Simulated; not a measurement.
**AlSiH (triplet): correlated methods under varied settings at distance Si1–Al2 = 4.433 Å**

Aim: run AlSiH (triplet) at one geometry under a spread of methods and options, and see what each costs and gives.

Computed with an electronic-structure code, Gaussian basis. Level: the settings change from run to run.

31 further runs of the same task are left out: 2 for a mislabelled method, 23 that didn't finish, 6 set aside as unsound or not needed.

## Step 1: The geometry

The geometry derives from a PBE0/def2-TZVP stationary point (not a proven minimum). One bond is set to the value named and the two fragments are kept rigid.

3 atoms, charge 0, spin multiplicity 3.

Atoms are counted from 1 here; the program's logs count them from 0.

Bond lengths: Si1–H3 1.598 Å.

Coordinates:

```xyz
3
charge 0, multiplicity 3
Si    0.00000   -0.46617    1.76092
Al    0.00000   -0.42135   -2.67185
H     0.00000    0.88752    0.91094
```

## Step 2: CISD/6-31G

in.yaml reads:

```yaml
crystal:
  periodic: [false, false, false]
  atoms:
    - {symbol: Si, position_ang: [0.000000, -0.466168, 1.760918]}
    - {symbol: Al, position_ang: [0.000000, -0.421348, -2.671855]}
    - {symbol: H, position_ang: [0.000000, 0.887516, 0.910937]}
basis:
  gaussian: {orbitals: 6-31G}
magnetization: {spin_polarized: false, initial_magnetization: 2}
correlation: {active_space: {ras: {orbitals: [3, 2, 13], electrons: 8, max_holes: 2, max_particles: 2}, fixed_orbitals: true}}
accuracy: high
scf: {lower_state_search: off}
output: {forces: true}
```

Started as:

```sh
$ dft run in.yaml --threads 1 --pin off --events-out ev --progress --plain --max-ram 2393MiB
```

What it wrote:

```text
Functional definition: HF
  name "HF"
  cite "Fock, Z. Phys. 61, 126 (1930) doi:10.1007/BF01340294"
  parent pbe
  exchange = exact_x
  correlation = 0
these checks for a lower state are left out or cut short: starts, cluster_reference, orbital_swaps, neighbouring_geometries, increment
571 factors; integrals over basis functions are off by at most 3.5e-9 eV
mean field evaluation 1: about -14454.2997 eV, gradient 7.8e0 eV
mean field evaluation 2: about -14454.3005 eV, gradient 7.8e0 eV
mean field evaluation 4: about -14454.9551 eV, gradient 3.2e0 eV
mean field evaluation 8: about -14455.3845 eV, gradient 2.2e0 eV
mean field evaluation 16: about -14456.0406 eV, gradient 1.8e-2 eV
mean field -14456.04058804 eV, -531.2496929541 hartree, gradient 3.4e-8 eV, S^2 2.000000; 0 other end points of the search recorded, 0 dependent functions left out
reference -14456.04058804 eV, -531.2496929541 hartree; 15, 13 occupied and 13, 15 virtual orbitals, 571 factors
state -14458.06515616 eV, -531.3240944604 hartree
the calculation of the forces begins
Total energy: -14458.06515616 eV, -531.3240944604 hartree
Atom 0 at     0.000000    -0.466168     1.760918 Å, force    -0.000000     0.093004    -0.439476 eV/Å
Atom 1 at     0.000000    -0.421348    -2.671855 Å, force     0.000000    -0.039977     0.284697 eV/Å
Atom 2 at     0.000000     0.887516     0.910937 Å, force     0.000000    -0.053027     0.154779 eV/Å
Dipole moment:    -0.000000     0.065869    -0.425834 e Å
Checks for a lower state left out: starts, cluster_reference, orbital_swaps, neighbouring_geometries, increment
```

Wall time 2.5 s (1 thread of Intel Xeon Platinum 8259CL at 2.50GHz, shared host).

From the report: 7,600 determinants.

## Step 3: MP2 on UHF/STO-3G

in.yaml reads:

```yaml
crystal:
  periodic: [false, false, false]
  atoms:
    - {symbol: Si, position_ang: [0.000000, -0.466168, 1.760918]}
    - {symbol: Al, position_ang: [0.000000, -0.421348, -2.671855]}
    - {symbol: H, position_ang: [0.000000, 0.887516, 0.910937]}
basis:
  gaussian: {orbitals: STO-3G}
magnetization: {spin_polarized: true, initial_magnetization: 2}
hamiltonian: {pseudopotentials: {relativity: none}}
correlation: {method: mp2, electrons: valence}
output: {forces: true}
```

The command is unchanged.

What it wrote (excerpt; [...] marks lines left out):

```text
Functional definition: HF
  name "HF"
  cite "Fock, Z. Phys. 61, 126 (1930) doi:10.1007/BF01340294"
  parent pbe
[...]
193 factors; integrals over basis functions are off by at most 1.4e-5 eV
[...]
mean field -14283.57672519 eV, -524.9117628945 hartree, gradient 2.8e-6 eV, S^2 2.003878; 20 other end points of the search recorded, 0 dependent functions left out
10 core orbitals not correlated: weight in the atoms' cores, before any rotation towards them, 1.000 or more for the frozen orbitals, at most 0.000 for the correlated occupied ones
reference -14283.57672519 eV, -524.9117628945 hartree; 5, 3 occupied and 4, 6 virtual orbitals, 193 factors
second order -0.98820332 eV of doubles, -0.00000000 eV of singles
[...]
Total energy: -14284.56492850 eV, -524.9480786967 hartree
Atom 0 at     0.000000    -0.466168     1.760918 Å, force     0.000000     1.742014    -1.228286 eV/Å
Atom 1 at     0.000000    -0.421348    -2.671855 Å, force     0.000000    -0.012277     0.105471 eV/Å
Atom 2 at     0.000000     0.887516     0.910937 Å, force     0.000000    -1.729738     1.122816 eV/Å
Dipole moment:    -0.000000    -0.062172    -0.007819 e Å
```

Run time: 1.3 s. Hardware: 1 thread of Intel Xeon Platinum 8259CL at 2.50GHz, shared host.

From the report: ⟨S²⟩ of the determinant 2.004 (pure triplet: 2.00).

## Step 4: HF/6-31G

in.yaml reads:

```yaml
crystal:
  periodic: [false, false, false]
  atoms:
    - {symbol: Si, position_ang: [0.000000, -0.466168, 1.760918]}
    - {symbol: Al, position_ang: [0.000000, -0.421348, -2.671855]}
    - {symbol: H, position_ang: [0.000000, 0.887516, 0.910937]}
basis:
  gaussian: {orbitals: 6-31G}
magnetization: {spin_polarized: false, initial_magnetization: 2}
hamiltonian: {xc: hf}
accuracy: high
output: {forces: true, orbitals: {seedname: orbitals}}
```

The command is unchanged.

What it wrote (excerpt; [...] marks lines left out):

```text
Functional definition: HF
  name "HF"
  cite "Fock, Z. Phys. 61, 126 (1930) doi:10.1007/BF01340294"
  parent pbe
[...]
571 factors; integrals over basis functions are off by at most 3.5e-9 eV
[...]
mean field -14456.04058804 eV, -531.2496929541 hartree, gradient 3.4e-8 eV, S^2 2.000000; 6 other end points of the search recorded, 0 dependent functions left out
[...]
reference -14456.04058804 eV, -531.2496929541 hartree; 15, 13 occupied and 13, 15 virtual orbitals, 571 factors
Total energy: -14456.04058804 eV, -531.2496929541 hartree
Atom 0 at     0.000000    -0.466168     1.760918 Å, force    -0.000000     0.463917    -0.534851 eV/Å
Atom 1 at     0.000000    -0.421348    -2.671855 Å, force     0.000000    -0.034378     0.157793 eV/Å
Atom 2 at     0.000000     0.887516     0.910937 Å, force     0.000000    -0.429538     0.377058 eV/Å
Dipole moment:     0.000000     0.060161    -0.256158 e Å
```

Run time: 2 s. Hardware: 1 thread of Intel Xeon Platinum 8259CL at 2.50GHz, shared host.

## Step 5: NEVPT2(2,3)/6-31G*

in.yaml reads:

```yaml
crystal:
  periodic: [false, false, false]
  atoms:
    - {symbol: Si, position_ang: [0.000000, -0.466168, 1.760918]}
    - {symbol: Al, position_ang: [0.000000, -0.421348, -2.671855]}
    - {symbol: H, position_ang: [0.000000, 0.887516, 0.910937]}
basis:
  gaussian: {orbitals: "6-31G*", fitting: {mean_field: def2-universal-jkfit}}
magnetization: {spin_polarized: false, initial_magnetization: 2}
correlation: {method: sc_nevpt2, electrons: outside_noble_gas, active_space: {window: {electrons: 2, orbitals: 3}}}
scf: {lower_state_search: off}
```

Launched as before.

What it wrote (excerpt; [...] marks lines left out):

```text
Functional definition: HF
  name "HF"
  cite "Fock, Z. Phys. 61, 126 (1930) doi:10.1007/BF01340294"
  parent pbe
[...]
274 factors; integrals over basis functions are off by at most 1.0e-1 eV
[...]
mean field -14456.34945953 eV, -531.2610437723 hartree, gradient 2.1e-6 eV, S^2 2.000000; 0 other end points of the search recorded, 0 dependent functions left out
reference -14456.34945953 eV, -531.2610437723 hartree; 15, 13 occupied and 25, 27 virtual orbitals, 274 factors
state -14456.42573006 eV, -531.2638466625 hartree
state -14456.42573006 eV, -531.2638466625 hartree; corrected -14458.88575856 eV, -531.3542510424 hartree
WARN: 1 active orbitals are nearly empty or full. The corrections depend on them more than the energy does, and are more stable in an active space without them
Total energy: -14458.88575856 eV, -531.3542510424 hartree
Checks for a lower state left out: stability, starts, cluster_reference, orbital_swaps, neighbouring_geometries, increment
```

It took 1.2 s on 1 thread of Intel Xeon Platinum 8259CL at 2.50GHz, shared host.

From the report: 4 determinants; active occupations 1.00, 1.00, 0.00. The report marks this result as in doubt.

## Step 6: MP2 on UHF/def2-SVPD

in.yaml reads:

```yaml
crystal:
  periodic: [false, false, false]
  atoms:
    - {symbol: Si, position_ang: [0.000000, -0.466168, 1.760918]}
    - {symbol: Al, position_ang: [0.000000, -0.421348, -2.671855]}
    - {symbol: H, position_ang: [0.000000, 0.887516, 0.910937]}
basis:
  gaussian: {orbitals: def2-SVPD}
magnetization: {spin_polarized: true, initial_magnetization: 2}
correlation: {method: mp2, electrons: valence}
output: {forces: true}
```

Launched as before.

What it wrote (excerpt; [...] marks lines left out):

```text
Functional definition: HF
  name "HF"
  cite "Fock, Z. Phys. 61, 126 (1930) doi:10.1007/BF01340294"
  parent pbe
[...]
523 factors; integrals over basis functions are off by at most 7.1e-4 eV
[...]
mean field -14452.77180214 eV, -531.1295672881 hartree, gradient 2.2e-6 eV, S^2 2.041398; 19 other end points of the search recorded, 0 dependent functions left out
10 core orbitals not correlated: weight in the atoms' cores, before any rotation towards them, 1.000 or more for the frozen orbitals, at most 0.000 for the correlated occupied ones
reference -14452.77180214 eV, -531.1295672881 hartree; 5, 3 occupied and 41, 43 virtual orbitals, 523 factors
second order -2.76279880 eV of doubles, -0.00000000 eV of singles
[...]
Total energy: -14455.53460095 eV, -531.2310982715 hartree
Atom 0 at     0.000000    -0.466168     1.760918 Å, force     0.000000     0.761236    -0.883397 eV/Å
Atom 1 at     0.000000    -0.421348    -2.671855 Å, force    -0.000000    -0.043310     0.300745 eV/Å
Atom 2 at     0.000000     0.887516     0.910937 Å, force    -0.000000    -0.717926     0.582653 eV/Å
Dipole moment:    -0.000000     0.021520    -0.350231 e Å
```

Run time: 10 s. Hardware: 1 thread of Intel Xeon Platinum 8259CL at 2.50GHz, shared host.

From the report: ⟨S²⟩ of the determinant 2.041 (pure triplet: 2.00).

## Step 7: MRCISD+Q(relaxed)(4,3)/6-31G

in.yaml reads:

```yaml
crystal:
  periodic: [false, false, false]
  atoms:
    - {symbol: Si, position_ang: [0.000000, -0.466168, 1.760918]}
    - {symbol: Al, position_ang: [0.000000, -0.421348, -2.671855]}
    - {symbol: H, position_ang: [0.000000, 0.887516, 0.910937]}
basis:
  gaussian: {orbitals: 6-31G}
magnetization: {spin_polarized: false, initial_magnetization: 2}
correlation: {method: fic_mrcisd_q_relaxed, electrons: outside_noble_gas, active_space: {window: {electrons: 4, orbitals: 3}}}
```

Launched as before.

What it wrote (excerpt; [...] marks lines left out):

```text
Functional definition: HF
  name "HF"
  cite "Fock, Z. Phys. 61, 126 (1930) doi:10.1007/BF01340294"
  parent pbe
[...]
310 factors; integrals over basis functions are off by at most 2.2e-4 eV
[...]
mean field -14456.04052162 eV, -531.2496905134 hartree, gradient 8.2e-6 eV, S^2 2.000000; 18 other end points of the search recorded, 0 dependent functions left out
reference -14456.04052162 eV, -531.2496905134 hartree; 15, 13 occupied and 13, 15 virtual orbitals, 310 factors
state -14456.04052162 eV, -531.2496905134 hartree
contracted CI cycle   1: correlation 0.00000000 eV, 0.0000000000 hartree, residual 7.42e0 eV
contracted CI cycle   2: correlation -1.93146686 eV, -0.0709800978 hartree, residual 1.37e0 eV
contracted CI cycle   3: correlation -2.00982835 eV, -0.0738598295 hartree, residual 3.96e-1 eV
contracted CI cycle   4: correlation -2.01736189 eV, -0.0741366821 hartree, residual 1.73e-1 eV
[...]
contracted CI cycle   6: correlation -2.01971230 eV, -0.0742230580 hartree, residual 6.92e-2 eV
contracted CI cycle   7: correlation -2.02008141 eV, -0.0742366227 hartree, residual 5.00e-2 eV
contracted CI cycle   8: correlation -2.02022371 eV, -0.0742418520 hartree, residual 2.74e-2 eV
contracted CI cycle   9: correlation -2.02025901 eV, -0.0742431491 hartree, residual 1.42e-2 eV
contracted CI cycle  10: correlation -2.02026980 eV, -0.0742435459 hartree, residual 6.77e-3 eV
contracted CI cycle  11: correlation -2.02027220 eV, -0.0742436340 hartree, residual 3.60e-3 eV
contracted CI cycle  12: correlation -2.02027312 eV, -0.0742436677 hartree, residual 2.93e-3 eV
contracted CI cycle  13: correlation -2.02027355 eV, -0.0742436834 hartree, residual 1.44e-3 eV
contracted CI cycle  14: correlation -2.02027363 eV, -0.0742436866 hartree, residual 5.08e-4 eV
state -14456.04052162 eV, -531.2496905134 hartree; corrected -14458.25959362 eV, -531.3312399052 hartree
WARN: 1 active orbitals are nearly empty or full. The corrections depend on them more than the energy does, and are more stable in an active space without them
Total energy: -14458.25959362 eV, -531.3312399052 hartree
```

It took 3.2 s on 1 thread of Intel Xeon Platinum 8259CL at 2.50GHz, shared host.

From the report: 4 determinants; active occupations 2.00, 1.00, 1.00. The report marks this result as in doubt.

## Step 8: HF/def2-SVPD

in.yaml reads:

```yaml
crystal:
  periodic: [false, false, false]
  atoms:
    - {symbol: Si, position_ang: [0.000000, -0.466168, 1.760918]}
    - {symbol: Al, position_ang: [0.000000, -0.421348, -2.671855]}
    - {symbol: H, position_ang: [0.000000, 0.887516, 0.910937]}
basis:
  gaussian: {orbitals: def2-SVPD}
magnetization: {spin_polarized: false, initial_magnetization: 2}
hamiltonian: {xc: hf}
accuracy: high
scf: {lower_state_search: light}
output: {forces: true, orbitals: {seedname: orbitals}}
```

The command is unchanged.

What it wrote (excerpt; [...] marks lines left out):

```text
Functional definition: HF
  name "HF"
  cite "Fock, Z. Phys. 61, 126 (1930) doi:10.1007/BF01340294"
  parent pbe
[...]
958 factors; integrals over basis functions are off by at most 3.9e-9 eV
[...]
mean field -14452.55765718 eV, -531.1216976061 hartree, gradient 6.5e-8 eV, S^2 2.000000; 5 other end points of the search recorded, 0 dependent functions left out
[...]
reference -14452.55765718 eV, -531.1216976061 hartree; 15, 13 occupied and 41, 43 virtual orbitals, 958 factors
Total energy: -14452.55765718 eV, -531.1216976061 hartree
Atom 0 at     0.000000    -0.466168     1.760918 Å, force    -0.000000     0.858457    -0.822505 eV/Å
Atom 1 at     0.000000    -0.421348    -2.671855 Å, force     0.000000    -0.039289     0.185638 eV/Å
Atom 2 at     0.000000     0.887516     0.910937 Å, force     0.000000    -0.819168     0.636867 eV/Å
Dipole moment:     0.000000     0.033137    -0.265996 e Å
```

Run time: 6 s. Hardware: 1 thread of Intel Xeon Platinum 8259CL at 2.50GHz, shared host.

## Step 9: CASCI(6,4)/6-31G

in.yaml: that of step 8 with these lines changed.

```diff
@@ -7,7 +7,6 @@
 basis:
-  gaussian: {orbitals: def2-SVPD}
+  gaussian: {orbitals: 6-31G}
 magnetization: {spin_polarized: false, initial_magnetization: 2}
-hamiltonian: {xc: hf}
+correlation: {active_space: {window: {electrons: 6, orbitals: 4}, fixed_orbitals: true}}
 accuracy: high
 scf: {lower_state_search: light}
-output: {forces: true, orbitals: {seedname: orbitals}}
```

The command is unchanged.

What it wrote (excerpt; [...] marks lines left out):

```text
Functional definition: HF
  name "HF"
  cite "Fock, Z. Phys. 61, 126 (1930) doi:10.1007/BF01340294"
  parent pbe
[...]
571 factors; integrals over basis functions are off by at most 3.5e-9 eV
[...]
mean field -14456.04058804 eV, -531.2496929541 hartree, gradient 3.4e-8 eV, S^2 2.000000; 18 other end points of the search recorded, 0 dependent functions left out
reference -14456.04058804 eV, -531.2496929541 hartree; 15, 13 occupied and 13, 15 virtual orbitals, 571 factors
state -14456.04058804 eV, -531.2496929541 hartree
Total energy: -14456.04058804 eV, -531.2496929541 hartree
```

It took 2.5 s on 1 thread of Intel Xeon Platinum 8259CL at 2.50GHz, shared host.

From the report: 6 determinants; active occupations 2.00, 2.00, 1.00, 1.00. With so small a space the active step adds no correlation: the energy is the mean field's.

## Step 10: CASSCF(2,10)/def2-mTZVP

in.yaml reads:

```yaml
crystal:
  periodic: [false, false, false]
  atoms:
    - {symbol: Si, position_ang: [0.000000, -0.466168, 1.760918]}
    - {symbol: Al, position_ang: [0.000000, -0.421348, -2.671855]}
    - {symbol: H, position_ang: [0.000000, 0.887516, 0.910937]}
basis:
  gaussian: {orbitals: def2-mTZVP}
magnetization: {spin_polarized: false, initial_magnetization: 2}
correlation: {active_space: {window: {electrons: 2, orbitals: 10}}}
```

Same command.

What it wrote (excerpt; [...] marks lines left out):

```text
Functional definition: HF
  name "HF"
  cite "Fock, Z. Phys. 61, 126 (1930) doi:10.1007/BF01340294"
  parent pbe
[...]
410 factors; integrals over basis functions are off by at most 6.4e-4 eV
[...]
mean field -14457.30639004 eV, -531.2962103196 hartree, gradient 5.0e-6 eV, S^2 2.000000; 19 other end points of the search recorded, 0 dependent functions left out
reference -14457.30639004 eV, -531.2962103196 hartree; 15, 13 occupied and 32, 34 virtual orbitals, 410 factors
state -14457.36807657 eV, -531.2984772577 hartree
Total energy: -14457.36807657 eV, -531.2984772577 hartree
```

It took 45 s on 1 thread of Intel Xeon Platinum 8259CL at 2.50GHz, shared host.

From the report: 100 determinants; active occupations 0.82, 0.82, 0.18, 0.18, 0.00, 0.00, 0.00, 0.00, 0.00, 0.00.

## Step 11: All runs side by side

Where basis and cores are those of an earlier FCI/6-31G run (-14458.2681 eV), and the state is the same kind, the miss against it is given. † marks a result that the program doubts.

```tsv
level	correlated	functions	energy (eV)	from FCI (meV)	time
CISD/6-31G	outside noble gas	28	-14458.0652	203.0	2.5 s
MP2 on UHF/STO-3G	valence	19	-14284.5649		1.3 s
HF/6-31G		28	-14456.0406	2227.5	2 s
NEVPT2(2,3)/6-31G* †	outside noble gas	40	-14458.8858		1.2 s
MP2 on UHF/def2-SVPD	valence	56	-14455.5346		10 s
MRCISD+Q(relaxed)(4,3)/6-31G †	outside noble gas	28	-14458.2596	8.5	3.2 s
HF/def2-SVPD		56	-14452.5577		6 s
CASCI(6,4)/6-31G		28	-14456.0406	2227.5	2.5 s
CASSCF(2,10)/def2-mTZVP		47	-14457.3681		45 s
```

## Step 12: What came out

| quantity | value |
| --- | --- |
| runs | 9 |
| quickest | NEVPT2(2,3)/6-31G* †, 1.2 s |
| slowest | CASSCF(2,10)/def2-mTZVP, 45 s |

What this shows: Total energies in different bases, with other cores or another treatment of relativity can't be set against each other. CASSCF(2,10)/def2-mTZVP took 38 times as long as NEVPT2(2,3)/6-31G* †; the jobs differ in more than the method. Among the correlated runs with a miss given, it spans +9 to +203 meV. Hartree-Fock, CASSCF and CASCI lack dynamic correlation by design.
